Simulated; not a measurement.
# CH₄+ (doublet): one geometry, many settings

Aim: run CH₄+ (doublet) at one geometry under a spread of methods and options, and see what each costs and gives.

Computed with an electronic-structure code, Gaussian basis. Level: the settings change from run to run.

14 further runs of the same task are left out: 3 that didn't finish, 11 set aside as unsound or not needed. Runs told in other sessions of the task aren't counted.

### Step 1. What is computed

The geometry is a PBE0/def2-TZVP stationary point (not a proven minimum) of the parent state, kept for this charge and spin.

5 atoms, charge 1, spin multiplicity 2.

Atoms are counted from 1 here; the program's logs count them from 0.

Bond lengths: C1–H2 1.090 Å, C1–H3 1.090 Å, C1–H4 1.090 Å, C1–H5 1.090 Å. Angles: H2–C1–H3 109.5°, H2–C1–H4 109.5°, H2–C1–H5 109.5°, H3–C1–H4 109.5°, H3–C1–H5 109.5°, H4–C1–H5 109.5°.

### Step 2. BCCD/cc-pVDZ

The input, in.yaml:

```yaml
crystal:
  periodic: [false, false, false]
  atoms:
    - {symbol: C, position_ang: [0.000000, 0.000000, 0.000000]}
    - {symbol: H, position_ang: [0.628037, 0.630011, 0.629222]}
    - {symbol: H, position_ang: [-0.631581, -0.626732, 0.628949]}
    - {symbol: H, position_ang: [-0.626594, 0.628165, -0.632497]}
    - {symbol: H, position_ang: [0.630138, -0.631444, -0.625675]}
basis:
  gaussian: {orbitals: cc-pVDZ}
total_charge: 1
magnetization: {spin_polarized: true, initial_magnetization: 1}
hamiltonian: {xc: {name: PBE}, pseudopotentials: {relativity: none}}
correlation: {method: bccd, electrons: outside_noble_gas}
scf: {lower_state_search: off}
```

The run is started by

```
$ dft run in.yaml --threads 1 --pin off --events-out ev --progress --plain --max-ram 2393MiB
```

The program printed, shortened:

```text
Functional definition: PBE
  name "PBE"
  cite "Perdew, Burke & Ernzerhof, Phys. Rev. Lett. 77, 3865 (1996) doi:10.1103/PhysRevLett.77.3865"
  parent pbe
[...]
301 factors; integrals over basis functions are off by at most 8.7e-4 eV
[...]
mean field -1086.63666614 eV, -39.9331609320 hartree, gradient 3.5e-6 eV, S^2 0.751825; 0 other end points of the search recorded, 0 dependent functions left out
1 core orbitals not correlated: weight in the atoms' cores, before any rotation towards them, 1.000 or more for the frozen orbitals, at most 0.000 for the correlated occupied ones
reference -1080.22733805 eV, -39.6976224691 hartree; 4, 3 occupied and 29, 30 virtual orbitals, 301 factors
second order -3.72765234 eV of doubles, -0.10089517 eV of singles
cycle   1  -4.30146655 eV  change   -4.7e-1 eV  update   4.0e-2
[...]
cycle   8  -4.45551456 eV  change    2.6e-6 eV  update   5.7e-6
Total energy: -1084.68285262 eV, -39.8613596092 hartree
Checks for a lower state left out: stability, starts, cluster_reference, orbital_swaps, neighbouring_geometries, increment
```

Run time: 0.72 s. Hardware: 1 thread of INTEL XEON PLATINUM 8581C at 2.10GHz, shared host.

From the report: ⟨S²⟩ of the determinant 0.752 (pure doublet: 0.75); correlation -4.4555 eV; largest double amplitude 0.04.

### Step 3. CCSDT(Q)/6-31G

Edit in.yaml of step 2 so:

```diff
@@ -9,7 +9,7 @@
 basis:
-  gaussian: {orbitals: cc-pVDZ}
+  gaussian: {orbitals: 6-31G}
 total_charge: 1
 magnetization: {spin_polarized: true, initial_magnetization: 1}
-hamiltonian: {xc: {name: PBE}, pseudopotentials: {relativity: none}}
-correlation: {method: bccd, electrons: outside_noble_gas}
+hamiltonian: {xc: {name: B3LYP}}
+correlation: {method: ccsdt_q, electrons: all}
 scf: {lower_state_search: off}
```

Launched as before.

The program printed, shortened:

```text
Functional definition: B3LYP
  name "B3LYP"
  cite "Stephens, Devlin, Chabalowski & Frisch, J. Phys. Chem. 98, 11623 (1994) doi:10.1021/j100096a001"
  cite "Becke, Phys. Rev. A 38, 3098 (1988) doi:10.1103/PhysRevA.38.3098"
  cite "Lee, Yang & Parr, Phys. Rev. B 37, 785 (1988) doi:10.1103/PhysRevB.37.785"
  cite "Vosko, Wilk & Nusair, Can. J. Phys. 58, 1200 (1980) doi:10.1139/p80-159"
[...]
398 factors; integrals over basis functions are off by at most 3.0e-8 eV
[...]
mean field -1088.17105974 eV, -39.9895488567 hartree, gradient 1.5e-6 eV, S^2 0.751453; 0 other end points of the search recorded, 0 dependent functions left out
reference -1079.67778581 eV, -39.6774267966 hartree; 5, 4 occupied and 12, 13 virtual orbitals, 398 factors
second order -2.30731563 eV of doubles, -0.05516664 eV of singles
cycle   1  -2.75195839 eV  change   -3.9e-1 eV  update   4.3e-2
[...]
cycle  10  -2.95885838 eV  change   -1.1e-6 eV  update   8.6e-7
perturbative correction -0.00225987 eV, -0.0000830488 hartree
Total energy: -1082.63890406 eV, -39.7862458850 hartree
Checks for a lower state left out: stability, starts, cluster_reference, orbital_swaps, neighbouring_geometries, increment
```

Wall time 2.7 s (1 thread of INTEL XEON PLATINUM 8581C at 2.10GHz, shared host).

From the report: ⟨S²⟩ of the determinant 0.751 (pure doublet: 0.75); correlation -2.9611 eV; T1 0.007; largest double amplitude 0.04. The orbitals are Kohn-Sham ones, so correlation energy and T1 don't compare with those on Hartree-Fock orbitals.

### Step 4. CCSDT(Q) on ROHF/6-31G

Edit in.yaml of step 3 so:

```diff
@@ -11,5 +11,4 @@
 total_charge: 1
-magnetization: {spin_polarized: true, initial_magnetization: 1}
-hamiltonian: {xc: {name: B3LYP}}
-correlation: {method: ccsdt_q, electrons: all}
-scf: {lower_state_search: off}
+magnetization: {spin_polarized: false, initial_magnetization: 1}
+correlation: {method: ccsdt_q, electrons: outside_noble_gas}
+scf: {omitted_lower_state_checks: [cluster_reference]}
```

The command is unchanged.

The program printed, shortened:

```text
Functional definition: HF
  name "HF"
  cite "Fock, Z. Phys. 61, 126 (1930) doi:10.1007/BF01340294"
  parent pbe
[...]
398 factors; integrals over basis functions are off by at most 3.0e-8 eV
[...]
mean field -1079.88365144 eV, -39.6849922191 hartree, gradient 1.2e-6 eV, S^2 0.750000; 13 other end points of the search recorded, 0 dependent functions left out
1 core orbitals not correlated: weight in the atoms' cores, before any rotation towards them, 1.000 or more for the frozen orbitals, at most 0.000 for the correlated occupied ones
reference -1079.88365144 eV, -39.6849922191 hartree; 4, 3 occupied and 12, 13 virtual orbitals, 398 factors
second order -2.10849562 eV of doubles, -0.05310289 eV of singles
cycle   1  -2.52308760 eV  change   -3.6e-1 eV  update   4.2e-2
[...]
cycle  11  -2.72026585 eV  change   -1.6e-8 eV  update   6.1e-7
perturbative correction -0.00228729 eV, -0.0000840562 hartree
Total energy: -1082.60620458 eV, -39.7850442015 hartree
Checks for a lower state left out: cluster_reference
```

Wall time 1.9 s (1 thread of INTEL XEON PLATINUM 8581C at 2.10GHz, shared host).

From the report: correlation -2.7226 eV; T1 0.016; largest double amplitude 0.04.

### Step 5. CASCI(5,8)/6-31G

Edit in.yaml of step 4 so:

```diff
@@ -12,3 +12,2 @@
 magnetization: {spin_polarized: false, initial_magnetization: 1}
-correlation: {method: ccsdt_q, electrons: outside_noble_gas}
-scf: {omitted_lower_state_checks: [cluster_reference]}
+correlation: {active_space: {window: {electrons: 5, orbitals: 8}, fixed_orbitals: true, states: [{multiplicity: 2, weights: [1, 1]}, {multiplicity: 4, weights: [1]}], root: 0}}
```

Same command.

The program printed:

```text
Functional definition: HF
  name "HF"
  cite "Fock, Z. Phys. 61, 126 (1930) doi:10.1007/BF01340294"
  parent pbe
  exchange = exact_x
  correlation = 0
398 factors; integrals over basis functions are off by at most 3.0e-8 eV
mean field evaluation 1: about -1078.7358 eV, gradient 2.0e1 eV
mean field evaluation 2: about -1078.7318 eV, gradient 2.0e1 eV
mean field evaluation 4: about -1079.7748 eV, gradient 7.8e-1 eV
mean field evaluation 8: about -1079.7765 eV, gradient 8.2e-7 eV
mean field evaluation 16: about -1079.8836 eV, gradient 2.3e-3 eV
mean field evaluation 32: about -1079.7765 eV, gradient 2.2e-6 eV
mean field evaluation 64: about -1079.8582 eV, gradient 1.2e0 eV
mean field -1079.88365144 eV, -39.6849922191 hartree, gradient 1.2e-6 eV, S^2 0.750000; 13 other end points of the search recorded, 0 dependent functions left out
reference -1079.88365144 eV, -39.6849922191 hartree; 5, 4 occupied and 12, 13 virtual orbitals, 398 factors
state -1080.19000452 eV, -39.6962504872 hartree
state -1079.74788861 eV, -39.6800030269 hartree
state -1066.22622673 eV, -39.1830911181 hartree
Total energy: -1080.19000452 eV, -39.6962504872 hartree
```

Run time: 0.3 s. Hardware: 1 thread of INTEL XEON PLATINUM 8581C at 2.10GHz, shared host.

From the report: 776 determinants; active occupations (of the averaged states) 1.96, 1.36, 1.33, 0.31, 0.03, 0.00, 0.00, 0.00.

### Step 6. CASSCF(1,3)/6-31G*

Edit in.yaml of step 5 so:

```diff
@@ -9,5 +9,6 @@
 basis:
-  gaussian: {orbitals: 6-31G}
+  gaussian: {orbitals: "6-31G*"}
 total_charge: 1
 magnetization: {spin_polarized: false, initial_magnetization: 1}
-correlation: {active_space: {window: {electrons: 5, orbitals: 8}, fixed_orbitals: true, states: [{multiplicity: 2, weights: [1, 1]}, {multiplicity: 4, weights: [1]}], root: 0}}
+correlation: {active_space: {window: {electrons: 1, orbitals: 3}}}
+scf: {lower_state_search: off}
```

Same command.

The program printed:

```text
Functional definition: HF
  name "HF"
  cite "Fock, Z. Phys. 61, 126 (1930) doi:10.1007/BF01340294"
  parent pbe
  exchange = exact_x
  correlation = 0
these checks for a lower state are left out or cut short: stability, starts, cluster_reference, orbital_swaps, neighbouring_geometries, increment
270 factors; integrals over basis functions are off by at most 5.8e-4 eV
mean field evaluation 1: about -1079.0236 eV, gradient 2.1e1 eV
mean field evaluation 2: about -1079.0229 eV, gradient 2.1e1 eV
mean field evaluation 4: about -1080.1619 eV, gradient 9.5e-1 eV
mean field evaluation 8: about -1080.1655 eV, gradient 8.4e-5 eV
mean field -1080.16547608 eV, -39.6953490835 hartree, gradient 8.2e-7 eV, S^2 0.750000; 0 other end points of the search recorded, 0 dependent functions left out
reference -1080.16547608 eV, -39.6953490835 hartree; 5, 4 occupied and 18, 19 virtual orbitals, 270 factors
state -1080.29693197 eV, -39.7001799984 hartree
Total energy: -1080.29693197 eV, -39.7001799984 hartree
Checks for a lower state left out: stability, starts, cluster_reference, orbital_swaps, neighbouring_geometries, increment
```

Run time: 0.12 s. Hardware: 1 thread of INTEL XEON PLATINUM 8581C at 2.10GHz, shared host.

From the report: 3 determinants; active occupations 1.00, 0.00, 0.00.

### Step 7. CCSD/6-31G

Edit in.yaml of step 6 so:

```diff
@@ -9,6 +9,8 @@
 basis:
-  gaussian: {orbitals: "6-31G*"}
+  gaussian: {orbitals: 6-31G}
 total_charge: 1
 magnetization: {spin_polarized: false, initial_magnetization: 1}
-correlation: {active_space: {window: {electrons: 1, orbitals: 3}}}
-scf: {lower_state_search: off}
+hamiltonian: {xc: {name: PBE}}
+correlation: {method: ccsd, electrons: valence}
+scf: {lower_state_search: full}
+output: {forces: true}
```

The command is unchanged.

The program printed, shortened:

```text
Functional definition: PBE
  name "PBE"
  cite "Perdew, Burke & Ernzerhof, Phys. Rev. Lett. 77, 3865 (1996) doi:10.1103/PhysRevLett.77.3865"
  parent pbe
[...]
255 factors; integrals over basis functions are off by at most 2.2e-4 eV
[...]
mean field -1086.40492527 eV, -39.9246446121 hartree, gradient 8.2e-7 eV, S^2 0.750000; 15 other end points of the search recorded, 0 dependent functions left out
[...]
1 core orbitals not correlated: weight in the atoms' cores, before any rotation towards them, 1.000 or more for the frozen orbitals, at most 0.000 for the correlated occupied ones
reference -1079.62729944 eV, -39.6755714567 hartree; 4, 3 occupied and 12, 13 virtual orbitals, 255 factors
second order -2.28298372 eV of doubles, -0.06367195 eV of singles
cycle   1  -2.74755222 eV  change   -4.0e-1 eV  update   4.1e-2
[...]
cycle  10  -2.90749122 eV  change    1.1e-7 eV  update   1.0e-7
[...]
Total energy: -1082.53479066 eV, -39.7824197883 hartree
Atom 0 at     0.000000     0.000000     0.000000 Å, force     0.000000     0.000000     0.000003 eV/Å
Atom 1 at     0.628037     0.630011     0.629222 Å, force     2.093167     2.083290    -0.940992 eV/Å
Atom 2 at    -0.631581    -0.626732     0.628949 Å, force    -2.087863    -2.088196    -0.941898 eV/Å
Atom 3 at    -0.626594     0.628165    -0.632497 Å, force    -2.088385     2.092961     0.930121 eV/Å
Atom 4 at     0.630138    -0.631444    -0.625675 Å, force     2.083081    -2.088054     0.952767 eV/Å
Dipole moment:    -0.000000    -0.000000     0.000000 e Å
```

Run time: 2.8 s. Hardware: 1 thread of INTEL XEON PLATINUM 8581C at 2.10GHz, shared host.

From the report: correlation -2.9075 eV; T1 0.012; largest double amplitude 0.04. The orbitals are Kohn-Sham ones, so correlation energy and T1 don't compare with those on Hartree-Fock orbitals.

### Step 8. NEVPT2(7,6)/6-31G

Edit in.yaml of step 7 so:

```diff
@@ -12,5 +12,3 @@
 magnetization: {spin_polarized: false, initial_magnetization: 1}
-hamiltonian: {xc: {name: PBE}}
-correlation: {method: ccsd, electrons: valence}
-scf: {lower_state_search: full}
+correlation: {method: sc_nevpt2, electrons: outside_noble_gas, active_space: {window: {electrons: 7, orbitals: 6}}}
 output: {forces: true}
```

Launched as before.

The program printed, shortened:

```text
Functional definition: HF
  name "HF"
  cite "Fock, Z. Phys. 61, 126 (1930) doi:10.1007/BF01340294"
  parent pbe
[...]
255 factors; integrals over basis functions are off by at most 2.2e-4 eV
[...]
mean field -1079.88361641 eV, -39.6849909317 hartree, gradient 1.1e-6 eV, S^2 0.750000; 12 other end points of the search recorded, 0 dependent functions left out
[...]
reference -1079.77645243 eV, -39.6810527279 hartree; 5, 4 occupied and 12, 13 virtual orbitals, 255 factors
state -1080.87691307 eV, -39.7214939105 hartree
state -1080.87691307 eV, -39.7214939105 hartree; corrected -1082.15031962 eV, -39.7682907382 hartree
[...]
WARN: the results are in doubt because the forces break the atoms' symmetry
Total energy: -1082.15031962 eV, -39.7682907382 hartree
Atom 0 at     0.000000     0.000000     0.000000 Å, force     4.957399    -4.969870     5.195241 eV/Å
Atom 1 at     0.628037     0.630011     0.629222 Å, force    -0.193775     1.727864    -0.064004 eV/Å
Atom 2 at    -0.631581    -0.626732     0.628949 Å, force    -1.727403     0.197737    -0.064336 eV/Å
Atom 3 at    -0.626594     0.628165    -0.632497 Å, force    -2.675334     2.682129    -3.104857 eV/Å
Atom 4 at     0.630138    -0.631444    -0.625675 Å, force    -0.360887     0.362139    -1.962044 eV/Å
Dipole moment:    -0.112519     0.112806    -0.136359 e Å
In doubt: the forces break the atoms' symmetry
```

Wall time 1.2 s (1 thread of INTEL XEON PLATINUM 8581C at 2.10GHz, shared host).

From the report: 152 determinants; active occupations 2.00, 1.98, 1.98, 1.00, 0.02, 0.02. The program marks this result as in doubt; its last lines say why.

### Step 9. CCSDT(Q)/6-31G

Edit in.yaml of step 8 so:

```diff
@@ -12,3 +12,3 @@
 magnetization: {spin_polarized: false, initial_magnetization: 1}
-correlation: {method: sc_nevpt2, electrons: outside_noble_gas, active_space: {window: {electrons: 7, orbitals: 6}}}
-output: {forces: true}
+hamiltonian: {xc: {name: r2SCAN}}
+correlation: {method: ccsdt_q, electrons: valence, diis_vectors: 12}
```

Launched as before.

The program printed, shortened:

```text
Functional definition: r2SCAN
  name "r2SCAN"
  cite "Furness, Kaplan, Ning, Perdew & Sun, J. Phys. Chem. Lett. 11, 8208 (2020) doi:10.1021/acs.jpclett.0c02405"
  cite "Furness, Kaplan, Ning, Perdew & Sun, J. Phys. Chem. Lett. 11, 9248 (2020) doi:10.1021/acs.jpclett.0c03077"
  parent r2scan
[...]
398 factors; integrals over basis functions are off by at most 3.0e-8 eV
[...]
mean field -1087.23444557 eV, -39.9551289206 hartree, gradient 9.0e-7 eV, S^2 0.750000; 13 other end points of the search recorded, 0 dependent functions left out
[...]
1 core orbitals not correlated: weight in the atoms' cores, before any rotation towards them, 1.000 or more for the frozen orbitals, at most 0.000 for the correlated occupied ones
reference -1079.64761438 eV, -39.6763180171 hartree; 4, 3 occupied and 12, 13 virtual orbitals, 398 factors
second order -2.27822172 eV of doubles, -0.05340483 eV of singles
cycle   1  -2.73400563 eV  change   -4.0e-1 eV  update   4.4e-2
[...]
cycle  10  -2.94341528 eV  change   -4.3e-7 eV  update   5.1e-7
perturbative correction -0.00220187 eV, -0.0000809172 hartree
Total energy: -1082.59323153 eV, -39.7845674506 hartree
```

It took 4.8 s on 1 thread of INTEL XEON PLATINUM 8581C at 2.10GHz, shared host.

From the report: correlation -2.9456 eV; T1 0.012; largest double amplitude 0.04. The orbitals are Kohn-Sham ones, so correlation energy and T1 don't compare with those on Hartree-Fock orbitals.

### Step 10. CCSD on ROHF/STO-3G

Edit in.yaml of step 9 so:

```diff
@@ -9,6 +9,6 @@
 basis:
-  gaussian: {orbitals: 6-31G}
+  gaussian: {orbitals: STO-3G}
 total_charge: 1
 magnetization: {spin_polarized: false, initial_magnetization: 1}
-hamiltonian: {xc: {name: r2SCAN}}
-correlation: {method: ccsdt_q, electrons: valence, diis_vectors: 12}
+correlation: {method: ccsd, electrons: valence}
+output: {forces: true}
```

The command is unchanged.

The program printed, shortened:

```text
Functional definition: HF
  name "HF"
  cite "Fock, Z. Phys. 61, 126 (1930) doi:10.1007/BF01340294"
  parent pbe
[...]
116 factors; integrals over basis functions are off by at most 5.5e-6 eV
[...]
mean field -1067.75210502 eV, -39.2391661112 hartree, gradient 1.6e-6 eV, S^2 0.750000; 13 other end points of the search recorded, 0 dependent functions left out
[...]
determinant -1067.75210502 eV, -39.2391661112 hartree, with singles and doubles -1069.53572605 eV, -39.3047129749 hartree
determinant -1067.67826851 eV, -39.2364526694 hartree, with singles and doubles -1069.53595717 eV, -39.3047214684 hartree
determinant -1067.61977010 eV, -39.2343028923 hartree, with singles and doubles -1069.53082958 eV, -39.3045330329 hartree
determinant -1067.75210502 eV, -39.2391661112 hartree, with singles and doubles -1069.53585229 eV, -39.3047176144 hartree
[...]
reference -1067.67826851 eV, -39.2364526694 hartree; 4, 3 occupied and 4, 5 virtual orbitals, 116 factors
second order -1.25987173 eV of doubles, -0.04898702 eV of singles
cycle   1  -1.85783921 eV  change    8.9e-7 eV  update   9.2e-7
cycle   2  -1.85783887 eV  change    3.4e-7 eV  update   4.7e-7
[...]
Total energy: -1069.53610738 eV, -39.3047269886 hartree
Atom 0 at     0.000000     0.000000     0.000000 Å, force    -0.023376     0.021628     8.299304 eV/Å
Atom 1 at     0.628037     0.630011     0.629222 Å, force     0.891689     0.894399     0.876251 eV/Å
Atom 2 at    -0.631581    -0.626732     0.628949 Å, force    -0.896625    -0.889833     0.875863 eV/Å
Atom 3 at    -0.626594     0.628165    -0.632497 Å, force    -1.861859     1.867213    -5.035893 eV/Å
Atom 4 at     0.630138    -0.631444    -0.625675 Å, force     1.890171    -1.893406    -5.015525 eV/Å
Dipole moment:     0.000530    -0.000490    -0.188078 e Å
```

Run time: 0.36 s. Hardware: 1 thread of INTEL XEON PLATINUM 8581C at 2.10GHz, shared host.

From the report: correlation -1.8578 eV; T1 0.014; largest double amplitude 0.07.

### Step 11. All runs side by side

Where basis and cores are those of an earlier FCI/6-31G run (-1082.6065 eV), and the records show the same count of frozen orbitals and kind of state, the miss against it is given; a blank cell means that this couldn't be shown. † marks a result that the program doubts.

```
                                       level         correlated  functions  energy (eV)  from FCI (meV)    time
              BCCD/cc-pVDZ (on PBE orbitals)  outside noble gas         34   -1084.6829                  0.72 s
          CCSDT(Q)/6-31G (on B3LYP orbitals)                all         17   -1082.6389                   2.7 s
                      CCSDT(Q) on ROHF/6-31G  outside noble gas         17   -1082.6062             0.3   1.9 s
CASCI(5,8)/6-31G (lowest root of an average)                            17   -1080.1900                   0.3 s
                          CASSCF(1,3)/6-31G*                            23   -1080.2969                  0.12 s
                CCSD/6-31G (on PBE orbitals)            valence         17   -1082.5348            71.7   2.8 s
                         NEVPT2(7,6)/6-31G †  outside noble gas         17   -1082.1503           456.1   1.2 s
         CCSDT(Q)/6-31G (on r2SCAN orbitals)            valence         17   -1082.5932            13.2   4.8 s
                         CCSD on ROHF/STO-3G            valence          9   -1069.5361                  0.36 s
```

### Step 12. Results

| quantity | value |
| --- | --- |
| runs | 9 |
| quickest | CASSCF(1,3)/6-31G*, 0.12 s |
| slowest | CCSDT(Q)/6-31G (on r2SCAN orbitals), 4.8 s |

What this shows: Total energies in different bases, with other cores or another treatment of relativity can't be set against each other. CCSDT(Q)/6-31G (on r2SCAN orbitals) took 40 times as long as CASSCF(1,3)/6-31G*; the jobs differ in more than the method. Among the correlated runs with a miss given, it spans +0 to +456 meV. Cores frozen from Kohn-Sham orbitals shift the total energy.

Hardware for the timed runs behind this: one thread of Intel Xeon Platinum 8581C. The machines were shared, and the program was a development build.
